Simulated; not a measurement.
# CH₃NO₂: a spread of methods and bases, part 2 of 2

Gaussian basis; the settings change from run to run. The steps go on from the part before.

## (7) PBEsol/aug-cc-pVDZ

The input, in.yaml:

```yaml
crystal:
  periodic: [false, false, false]
  atoms:
    - {symbol: N, position_ang: [-0.437077, 0.865791, 0.284479]}
    - {symbol: C, position_ang: [0.194324, -0.320421, 0.167126]}
    - {symbol: O, position_ang: [0.624833, -0.982756, 1.078092]}
    - {symbol: O, position_ang: [0.291094, -0.686274, -1.130711]}
    - {symbol: H, position_ang: [-0.781898, 1.351912, -0.521099]}
    - {symbol: H, position_ang: [-0.581792, 1.237472, 1.203191]}
    - {symbol: H, position_ang: [0.751616, -1.533623, -1.126778]}
basis:
  gaussian: {orbitals: aug-cc-pVDZ}
hamiltonian: {xc: {name: PBEsol}}
```

On the command line:

```bash
$ dft run in.yaml --threads 2 --pin off --events-out ev --progress --plain --max-ram 4352MiB
```

What it wrote:

```text
Functional definition: PBEsol
  name "PBEsol"
  cite "Perdew et al., Phys. Rev. Lett. 100, 136406 (2008) doi:10.1103/PhysRevLett.100.136406"
  cite "Perdew, Burke & Ernzerhof, Phys. Rev. Lett. 77, 3865 (1996) doi:10.1103/PhysRevLett.77.3865"
  parent pbesol
  exchange = pbesol_x
  correlation = pbesol_c
992 factors; their error is unknown
mean field evaluation 1: about -6630.4186 eV, gradient 7.7e1 eV
mean field evaluation 2: about -6601.1586 eV, gradient 1.4e2 eV
mean field evaluation 4: about -6640.7123 eV, gradient 1.7e1 eV
mean field evaluation 8: about -6641.2566 eV, gradient 1.1e-1 eV
mean field evaluation 16: about -6641.2262 eV, gradient 1.6e-4 eV
mean field -6641.22620554 eV, -244.0605614687 hartree, gradient 4.8e-5 eV, S^2 0.000000; 0 other end points of the search recorded, 0 dependent functions left out
reference -6641.22625733 eV, -244.0605633722 hartree; 16, 16 occupied and 103, 103 virtual orbitals, 992 factors
Total energy: -6641.22625733 eV, -244.0605633722 hartree
```

It took 1.4 s on 2 threads of Arm Neoverse V1, shared host.

## (8) PBE0-DH/cc-pVTZ-DK

Set apart from the defaults: atoms shaken by 0.08 Å, relativity set to scalar.

The input, in.yaml:

```yaml
crystal:
  periodic: [false, false, false]
  atoms:
    - {symbol: N, position_ang: [-0.493168, 0.860253, 0.296748]}
    - {symbol: C, position_ang: [0.230115, -0.381377, 0.174335]}
    - {symbol: O, position_ang: [0.421610, -0.981411, 1.108984]}
    - {symbol: O, position_ang: [0.411918, -0.712770, -1.102150]}
    - {symbol: H, position_ang: [-0.765062, 1.347897, -0.561650]}
    - {symbol: H, position_ang: [-0.591166, 1.308379, 1.278223]}
    - {symbol: H, position_ang: [0.715473, -1.577928, -1.141617]}
basis:
  gaussian: {orbitals: cc-pVTZ-DK}
hamiltonian: {xc: {name: PBE0-DH}, pseudopotentials: {relativity: scalar}}
```

Launched as before.

What it wrote:

```text
Functional definition: PBE0-DH
  name "PBE0-DH"
  cite "Brémond & Adamo, J. Chem. Phys. 135, 024106 (2011) doi:10.1063/1.3604569"
  cite "Perdew, Burke & Ernzerhof, Phys. Rev. Lett. 77, 3865 (1996) doi:10.1103/PhysRevLett.77.3865"
  parameter a = 1/2
  parameter c = 1/8
  exchange = (1 - a)*pbe_x + a*exact_x
  correlation = (1 - c)*pbe_c + c*(mp2_os + mp2_ss)
965 factors; integrals over basis functions are off by at most 1.0e-3 eV
mean field evaluation 1: about -6660.7908 eV, gradient 5.7e1 eV
mean field evaluation 2: about -6660.7907 eV, gradient 5.7e1 eV
mean field evaluation 4: about -6665.8676 eV, gradient 5.4e0 eV
mean field evaluation 8: about -6665.9164 eV, gradient 5.0e-1 eV
mean field evaluation 16: about -6665.9170 eV, gradient 1.2e-5 eV
mean field -6665.91695442 eV, -244.9679297542 hartree, gradient 3.3e-6 eV, S^2 0.000000; 0 other end points of the search recorded, 0 dependent functions left out
4 core orbitals not correlated: weight in the atoms' cores, before any rotation towards them, 1.000 or more for the frozen orbitals, at most 0.000 for the correlated occupied ones
reference -6665.91696784 eV, -244.9679302475 hartree; 12, 12 occupied and 146, 146 virtual orbitals, 965 factors
second order -27.35896669 eV of doubles, -0.00000000 eV of singles
Total energy: -6669.33683868 eV, -245.0936081826 hartree
Relativity: scalar
```

Run time: 3 s. Hardware: 2 threads of Arm Neoverse V1, shared host.

## (9) LC-wPBE/def2-TZVPP

Set apart from the defaults: multiplicity 3, coordinates scaled by 1.25, the search for lower states set to off.

The input, in.yaml:

```yaml
crystal:
  periodic: [false, false, false]
  atoms:
    - {symbol: N, position_ang: [-0.546346, 1.082238, 0.355599]}
    - {symbol: C, position_ang: [0.242905, -0.400526, 0.208908]}
    - {symbol: O, position_ang: [0.781041, -1.228445, 1.347615]}
    - {symbol: O, position_ang: [0.363867, -0.857843, -1.413389]}
    - {symbol: H, position_ang: [-0.977372, 1.689890, -0.651373]}
    - {symbol: H, position_ang: [-0.727240, 1.546840, 1.503989]}
    - {symbol: H, position_ang: [0.939520, -1.917029, -1.408472]}
basis:
  gaussian: {orbitals: def2-TZVPP}
magnetization: {spin_polarized: true, initial_magnetization: 2}
hamiltonian: {xc: {name: LC-wPBE}}
scf: {lower_state_search: off}
output: {forces: true}
```

Same command.

What it wrote:

```text
Functional definition: LC-wPBE
  name "LC-wPBE"
  cite "Vydrov & Scuseria, J. Chem. Phys. 125, 234109 (2006) doi:10.1063/1.2409292"
  cite "Heyd & Scuseria, J. Chem. Phys. 120, 7274 (2004) doi:10.1063/1.1668634"
  cite "Ernzerhof & Perdew, J. Chem. Phys. 109, 3313 (1998) doi:10.1063/1.476928"
  cite "Perdew, Burke & Ernzerhof, Phys. Rev. Lett. 77, 3865 (1996) doi:10.1103/PhysRevLett.77.3865"
  parent pbe
  parameter omega = 0.4/bohr
  exchange = pbe_x_sr(omega) + exact_x_lr(omega)
  correlation = pbe_c
these checks for a lower state are left out or cut short: stability, starts, cluster_reference, orbital_swaps, neighbouring_geometries, increment
814 factors; their error is unknown
241 factors; integrals over basis functions are off by at most 3.1e-5 eV
mean field evaluation 1: about -6647.6627 eV, gradient 4.9e1 eV
mean field evaluation 2: about -6613.3224 eV, gradient 1.0e2 eV
mean field evaluation 4: about -6656.8784 eV, gradient 7.4e0 eV
mean field evaluation 8: about -6657.2443 eV, gradient 4.6e-1 eV
mean field evaluation 16: about -6657.2591 eV, gradient 8.1e-2 eV
mean field evaluation 32: about -6657.2621 eV, gradient 6.6e-5 eV
mean field -6657.26208347 eV, -244.6498691134 hartree, gradient 3.5e-6 eV, S^2 2.062205; 0 other end points of the search recorded, 0 dependent functions left out
the calculation of the forces begins
reference -6657.26208348 eV, -244.6498691137 hartree; 17, 15 occupied and 149, 151 virtual orbitals, 814 factors
Total energy: -6657.26208348 eV, -244.6498691137 hartree
Atom 0 at    -0.546346     1.082238     0.355599 Å, force    -1.452609     2.072914     0.672647 eV/Å
Atom 1 at     0.242905    -0.400526     0.208908 Å, force     5.297295    -6.606560     3.013323 eV/Å
Atom 2 at     0.781041    -1.228445     1.347615 Å, force    -4.301857     5.723069    -7.974530 eV/Å
Atom 3 at     0.363867    -0.857843    -1.413389 Å, force     2.098156    -3.967722     4.248665 eV/Å
Atom 4 at    -0.977372     1.689890    -0.651373 Å, force     0.977873    -1.425277     2.952606 eV/Å
Atom 5 at    -0.727240     1.546840     1.503989 Å, force     0.174607    -0.862376    -3.196553 eV/Å
Atom 6 at     0.939520    -1.917029    -1.408472 Å, force    -2.793466     5.065951     0.283842 eV/Å
Dipole moment:    -0.323150     0.517499    -0.126506 e Å
Checks for a lower state left out: stability, starts, cluster_reference, orbital_swaps, neighbouring_geometries, increment
```

Wall time 4.7 s (2 threads of Arm Neoverse V1, shared host).

Largest force 10.717 eV/Å, dipole 2.99 D, ⟨S²⟩ 2.062.

## (10) wB97M-V/6-31G

Set apart from the defaults: charge -1, multiplicity 2, high accuracy, the search for lower states set to off.

The input, in.yaml:

```yaml
crystal:
  periodic: [false, false, false]
  atoms:
    - {symbol: N, position_ang: [-0.437077, 0.865791, 0.284479]}
    - {symbol: C, position_ang: [0.194324, -0.320421, 0.167126]}
    - {symbol: O, position_ang: [0.624833, -0.982756, 1.078092]}
    - {symbol: O, position_ang: [0.291094, -0.686274, -1.130711]}
    - {symbol: H, position_ang: [-0.781898, 1.351912, -0.521099]}
    - {symbol: H, position_ang: [-0.581792, 1.237472, 1.203191]}
    - {symbol: H, position_ang: [0.751616, -1.533623, -1.126778]}
basis:
  gaussian: {orbitals: 6-31G}
total_charge: -1
magnetization: {spin_polarized: true, initial_magnetization: 1}
hamiltonian: {xc: {name: wB97M-V}}
accuracy: high
scf: {lower_state_search: off}
```

Launched as before.

What it wrote:

```text
Functional definition: wB97M-V
  name "wB97M-V"
  cite "Mardirossian & Head-Gordon, J. Chem. Phys. 144, 214110 (2016) doi:10.1063/1.4952647"
  cite "Becke, J. Chem. Phys. 107, 8554 (1997) doi:10.1063/1.475007"
  cite "Vydrov & Van Voorhis, J. Chem. Phys. 133, 244103 (2010) doi:10.1063/1.3521275"
  # Of w^i u^j: cxij and so on, Table III.
  parameter omega = 0.3/bohr
  parameter cx = 0.15
  parameter cx01 = 1.007
  parameter cx10 = 0.259
  parameter css00 = 0.443
  parameter css04 = -1.437
  parameter css10 = -4.535
  parameter css20 = -3.390
  parameter css43 = 4.278
  parameter cos00 = 1.000
  parameter cos10 = 1.358
  parameter cos20 = 2.924
  parameter cos21 = -8.812
  parameter cos60 = -1.390
  parameter cos61 = 9.142
  parameter b = 6.0
  parameter c = 0.01
  gx(w, u) = 1 - cx + cx01*u + cx10*w
  gss(w, u) = css00 + css04*u^4 + css10*w + css20*w^2 + css43*w^4*u^3
  gos(w, u) = cos00 + cos10*w + (cos20 + cos21*u)*w^2 + (cos60 + cos61*u)*w^6
  exchange = spin_sum(e_x_unif_sr(omega)*gx(b97_w, b97_u_x)) + cx*exact_x_sr(omega) + exact_x_lr(omega)
  correlation = spin_sum(e_c_pw_mod_same_spin*gss(b97_w, b97_u_same))
      + integral(e_c_pw_mod_opposite_spin*gos(b97_w_opposite, b97_u_opposite)) + vv10(b, c)
these checks for a lower state are left out or cut short: stability, starts, cluster_reference, orbital_swaps, neighbouring_geometries, increment
1020 factors; integrals over basis functions are off by at most 3.4e-9 eV
244 factors; integrals over basis functions are off by at most 1.9e-9 eV
mean field evaluation 1: about -6657.5329 eV, gradient 2.9e1 eV
mean field evaluation 2: about -6658.1002 eV, gradient 3.0e1 eV
mean field evaluation 4: about -6661.4057 eV, gradient 1.8e0 eV
mean field evaluation 8: about -6661.5741 eV, gradient 2.3e-1 eV
mean field evaluation 16: about -6661.5799 eV, gradient 3.0e-2 eV
mean field evaluation 32: about -6661.5890 eV, gradient 1.2e-5 eV
mean field -6661.58903139 eV, -244.8088815164 hartree, gradient 7.0e-8 eV, S^2 0.753367; 0 other end points of the search recorded, 0 dependent functions left out
reference -6661.58903386 eV, -244.8088816070 hartree; 17, 16 occupied and 25, 26 virtual orbitals, 1020 factors
Total energy: -6661.58903386 eV, -244.8088816070 hartree
Checks for a lower state left out: stability, starts, cluster_reference, orbital_swaps, neighbouring_geometries, increment
```

Run time: 33 s. Hardware: 2 threads of Arm Neoverse V1, shared host.

⟨S²⟩ 0.753.

## (11) The runs in one table

```
              level  charge  multiplicity               geometry  functions  energy (eV)   time
 B2PLYP/aug-cc-pVTZ       0             1                relaxed        253    -6669.075  8.5 s
PBE-QIDH/def2-TZVPD       0             1                relaxed        181    -6665.428  4.2 s
       PBE/def2-SVP       0             3                relaxed         71    -6651.804    6 s
        SPW92/6-31G       0             1  relaxed, point charge         42    -6617.387  1.3 s
      wPBEh/pcseg-2      -1             2   shaken, point charge        162    -6654.271    6 s
 PBEsol/aug-cc-pVDZ       0             1                relaxed        119    -6641.226  1.4 s
 PBE0-DH/cc-pVTZ-DK       0             1                 shaken        162    -6669.337    3 s
 LC-wPBE/def2-TZVPP       0             3                 scaled        166    -6657.262  4.7 s
      wB97M-V/6-31G      -1             2                relaxed         42    -6661.589   33 s
```

## (12) Results

What follows sums up all 2 parts.

| quantity | value |
| --- | --- |
| runs | 9 |
| quickest | SPW92/6-31G, 1.3 s |
| slowest | wB97M-V/6-31G, 33 s |
| spread of total energies, same state and geometry | 27.8 eV |

What this shows: wB97M-V/6-31G took 25 times as long as SPW92/6-31G. The jobs differ in tasks and options as well as level. The totals spread over 28 eV; they can't be compared across methods or bases.
